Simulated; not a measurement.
With r²SCAN in a plane-wave PAW code, CdTe in the zinc blende structure (F-43m) relaxes to a = 6.558 Å. Te has 4 nearest neighbours from 2.84 Å (tetrahedral); Cd has 4 nearest neighbours from 2.84 Å (tetrahedral). Its formation energy from the elements is -0.57 eV/atom, with no fitted shifts.

The Kohn–Sham gap is 1.16 eV (direct). The valence maximum lies at Γ and the conduction minimum at Γ. HSE06 on the same cell gives 1.51 eV. Gap from r²SCAN with spin–orbit coupling: 0.90 eV. Electrons at the band edge weigh 0.090 mₑ (isotropic).

An equation-of-state fit gives a bulk modulus of 40.3 GPa. The relaxed-ion elastic constants in GPa are C11 = 51.6, C12 = 34.7, C44 = 19.9. The elastic constants imply a Debye temperature near 161 K. Without the LO–TO term the highest mode at Γ lies at 136 cm^-1. Bader charges are Te -0.62, Cd +0.62 e.

Measured, for comparison: gap (eV) 1.63 [direct; static lattice; as given in Anna Miglio, Véronique Brousseau-Couture, Emile Godbout et al., npj Computational Materials (2020), arXiv:2011.12765] against 1.16 (0.90 with spin–orbit coupling); HSE06 1.51; a (Å) 6.480 [room temperature; as given in M J Lucero, T M Henderson, G E Scuseria, Journal of Physics Condensed Matter (2012), arXiv:1111.4515] against 6.558; B₀ (GPa) 43.7 [room temperature; as given in arXiv:2303.01780] against 40.3. The calculation is for a static lattice.

The cell was relaxed with r²SCAN under the symmetry of its start. The references are the lowest solids computed at this level, not always the standard phases. Spin–orbit coupling is left out wherever it is not named.

Potentials: the later of the program's two PAW sets.
